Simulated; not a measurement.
# The cluster Rb₂F (doublet): a spread of methods and bases

How do the results and run time of the cluster Rb₂F (doublet) respond when the settings are drawn wide?

The runs use an electronic-structure code, Gaussian basis; the settings change from run to run.

1 further run of the same task is left out (set aside as unsound or not needed).

### 1 The relaxed structure

The structure was relaxed beforehand with r2SCAN-D4 in a triple-zeta def2 set. Rb takes a core potential in def2 sets; no spin-orbit term is included.

3 atoms, charge 0, spin multiplicity 2.

Atoms are counted from 1 here; the program's logs count them from 0.

Bond lengths: Rb1–F3 2.486 Å, Rb2–F3 2.486 Å. Angles: Rb1–F3–Rb2 122.2°.

Geometry (Å):

```xyz
3

Rb    1.22755   -1.84125    0.00919
Rb   -0.49221    2.15733   -0.03134
F    -0.73534   -0.31608    0.02215
```

### 2 revPBE/def2-mTZVP

Set apart from the defaults: a point charge of 2.00 e beside it, D3(BJ) dispersion.

Contents of in.yaml:

```yaml
crystal:
  periodic: [false, false, false]
  atoms:
    - {symbol: Rb, position_ang: [1.227555, -1.841252, 0.009191]}
    - {symbol: Rb, position_ang: [-0.492211, 2.157334, -0.031338]}
    - {symbol: F, position_ang: [-0.735343, -0.316082, 0.022147]}
basis:
  gaussian: {orbitals: def2-mTZVP, point_charges: [{charge: 2.00, position_ang: [6.193, -0.062, -0.809]}]}
magnetization: {spin_polarized: true, initial_magnetization: 1}
hamiltonian: {xc: {name: revPBE}, dispersion: d3bj}
scf: {omitted_lower_state_checks: [starts]}
```

On the command line:

```
> dft run in.yaml --threads 4 --pin off --events-out ev --progress --plain --max-ram 3916MiB
```

Log:

```text
Functional definition: revPBE
  name "revPBE"
  cite "Zhang & Yang, Phys. Rev. Lett. 80, 890 (1998) doi:10.1103/PhysRevLett.80.890"
  cite "Perdew, Burke & Ernzerhof, Phys. Rev. Lett. 77, 3865 (1996) doi:10.1103/PhysRevLett.77.3865"
  parameter kappa = 1.245
  parameter beta = 0.06672455060314922
  exchange = pbe_x(kappa = kappa, mu = beta*pi^2/3)
  correlation = pbe_c(beta = beta)
these checks for a lower state are left out or cut short: starts
791 factors; their error is unknown
mean field evaluation 1: about -4031.7965 eV, gradient 3.8e1 eV
mean field evaluation 2: about -3713.2523 eV, gradient 1.3e2 eV
mean field evaluation 4: about -4033.1796 eV, gradient 3.2e1 eV
mean field evaluation 8: about -4036.5448 eV, gradient 9.0e-2 eV
mean field evaluation 16: about -4036.5380 eV, gradient 2.2e-5 eV
a density is far from that of the atoms, so the factors are made again for it
860 factors; integrals over basis functions are off by at most 2.2e-4 eV
mean field -4036.53796347 eV, -148.3400340937 hartree, gradient 1.2e-5 eV, S^2 0.750041; 0 other end points of the search recorded, 0 dependent functions left out
reference -4036.53806238 eV, -148.3400377287 hartree; 14, 13 occupied and 71, 72 virtual orbitals, 860 factors
Total energy: -4036.59600545 eV, -148.3421670974 hartree
Checks for a lower state left out: starts
```

Wall time 2 s (4 threads of Arm Neoverse V2, shared host).

⟨S²⟩ 0.750.

### 3 B97/def2-mTZVPP

This run has charge -1, multiplicity 1, coordinates scaled by 0.96, a grid of angular degree 47.

Contents of in.yaml:

```yaml
crystal:
  periodic: [false, false, false]
  atoms:
    - {symbol: Rb, position_ang: [1.178452, -1.767602, 0.008823]}
    - {symbol: Rb, position_ang: [-0.472523, 2.071041, -0.030084]}
    - {symbol: F, position_ang: [-0.705930, -0.303439, 0.021261]}
basis:
  gaussian: {orbitals: def2-mTZVPP, final_grid: {core_spheres: 20, valence_spheres: 16, degree: 47}}
total_charge: -1
hamiltonian: {xc: {name: B97}}
```

Launched as before.

Log, shortened:

```text
Functional definition: B97
  name "B97"
  cite "Becke, J. Chem. Phys. 107, 8554 (1997) doi:10.1063/1.475007"
[...]
      + integral(e_c_pw_opposite_spin*poly(b97_u_opposite, cos0, cos1, cos2))
800 factors; their error is unknown
[...]
mean field -4030.88755375 eV, -148.1323853664 hartree, gradient 8.3e-5 eV, S^2 0.000000; 2 other end points of the search recorded, 0 dependent functions left out
reference -4030.88757035 eV, -148.1323859767 hartree; 14, 14 occupied and 76, 76 virtual orbitals, 800 factors
Total energy: -4030.88757035 eV, -148.1323859767 hartree
```

Wall time 4.7 s (4 threads of Arm Neoverse V2, shared host).

### 4 r2SCAN/def2-TZVPP

Options: D3(BJ) dispersion.

Contents of in.yaml:

```yaml
crystal:
  periodic: [false, false, false]
  atoms:
    - {symbol: Rb, position_ang: [1.227555, -1.841252, 0.009191]}
    - {symbol: Rb, position_ang: [-0.492211, 2.157334, -0.031338]}
    - {symbol: F, position_ang: [-0.735343, -0.316082, 0.022147]}
basis:
  gaussian: {orbitals: def2-TZVPP}
magnetization: {spin_polarized: true, initial_magnetization: 1}
hamiltonian: {xc: {name: r2SCAN}, dispersion: d3bj}
output: {forces: true}
```

Launched as before.

Log, shortened:

```text
Warning: the engine holds no damping parameters fitted to this dispersion correction and functional, so the run takes those fitted to r2scan beside the three-body term, which d3bj leaves out (hamiltonian.dispersion, under Limitations)
Functional definition: r2SCAN
  name "r2SCAN"
  cite "Furness, Kaplan, Ning, Perdew & Sun, J. Phys. Chem. Lett. 11, 8208 (2020) doi:10.1021/acs.jpclett.0c02405"
  cite "Furness, Kaplan, Ning, Perdew & Sun, J. Phys. Chem. Lett. 11, 9248 (2020) doi:10.1021/acs.jpclett.0c03077"
  parent r2scan
[...]
642 factors; their error is unknown
[...]
mean field -4031.03048570 eV, -148.1376380191 hartree, gradient 1.1e-5 eV, S^2 0.750283; 3 other end points of the search recorded, 0 dependent functions left out
[...]
reference -4031.03055563 eV, -148.1376405886 hartree; 14, 13 occupied and 97, 98 virtual orbitals, 642 factors
Total energy: -4031.03845855 eV, -148.1379310157 hartree
Atom 0 at     1.227555    -1.841252     0.009191 Å, force    -0.004931     0.003059     0.000048 eV/Å
Atom 1 at    -0.492211     2.157334    -0.031338 Å, force    -0.001206    -0.006035     0.000144 eV/Å
Atom 2 at    -0.735343    -0.316082     0.022147 Å, force     0.006138     0.002976    -0.000191 eV/Å
Dipole moment:    -0.172806    -0.074393     0.005207 e Å
```

Run time: 7.5 s. Hardware: 4 threads of Arm Neoverse V2, shared host.

Largest force 0.007 eV/Å, dipole 0.90 D, ⟨S²⟩ 0.750.

### 5 B97M-V/def2-mTZVPP

This run has charge +1, multiplicity 1, atoms shaken by 0.15 Å, the search for lower states set to full.

Contents of in.yaml:

```yaml
crystal:
  periodic: [false, false, false]
  atoms:
    - {symbol: Rb, position_ang: [1.375884, -1.741077, 0.018765]}
    - {symbol: Rb, position_ang: [-0.555076, 2.395613, 0.230842]}
    - {symbol: F, position_ang: [-0.703062, -0.317035, -0.047047]}
basis:
  gaussian: {orbitals: def2-mTZVPP}
total_charge: 1
hamiltonian: {xc: {name: B97M-V}}
scf: {lower_state_search: full}
```

The command is unchanged.

Log, shortened:

```text
Functional definition: B97M-V
  name "B97M-V"
  cite "Mardirossian & Head-Gordon, J. Chem. Phys. 142, 074111 (2015) doi:10.1063/1.4907719"
  cite "Becke, J. Chem. Phys. 107, 8554 (1997) doi:10.1063/1.475007"
  cite "Vydrov & Van Voorhis, J. Chem. Phys. 133, 244103 (2010) doi:10.1063/1.3521275"
  # Of w^i u^j: cxij and so on, Table III.
[...]
  gx(w, u) = cx00 + cx01*u + cx02*u^2 + (cx10 + cx11*u)*w
  gss(w, u) = css00 + css02*u^2 + css10*w + (css32*w^3 + css42*w^4)*u^2
  gos(w, u) = cos00 + cos01*u + cos03*u^3 + cos10*w + cos32*w^3*u^2
[...]
      + integral(e_c_pw_mod_opposite_spin*gos(b97_w_opposite, b97_u_opposite)) + vv10(b, c)
800 factors; their error is unknown
[...]
mean field -4027.81380218 eV, -148.0194270799 hartree, gradient 2.0e-5 eV, S^2 0.000000; 4 other end points of the search recorded, 0 dependent functions left out
reference -4027.81393423 eV, -148.0194319326 hartree; 13, 13 occupied and 77, 77 virtual orbitals, 800 factors
Total energy: -4027.81393423 eV, -148.0194319326 hartree
```

Wall time 9.5 s (4 threads of Arm Neoverse V2, shared host).

### 6 All runs side by side

```
             level  charge  multiplicity               geometry  functions  energy (eV)   time
 revPBE/def2-mTZVP       0             2  relaxed, point charge         85    -4036.596    2 s
   B97/def2-mTZVPP      -1             1                 scaled         90    -4030.888  4.7 s
 r2SCAN/def2-TZVPP       0             2                relaxed        111    -4031.038  7.5 s
B97M-V/def2-mTZVPP       1             1                 shaken         90    -4027.814  9.5 s
```

### 7 Summary of results

| quantity | value |
| --- | --- |
| runs | 4 |
| quickest | revPBE/def2-mTZVP, 2 s |
| slowest | B97M-V/def2-mTZVPP, 9.5 s |

What this shows: The runs differ in state or geometry as well as level, so their energies can't be set against each other. Run time spans a factor of 5, from revPBE/def2-mTZVP to B97M-V/def2-mTZVPP. The jobs differ in tasks and options as well as level. 
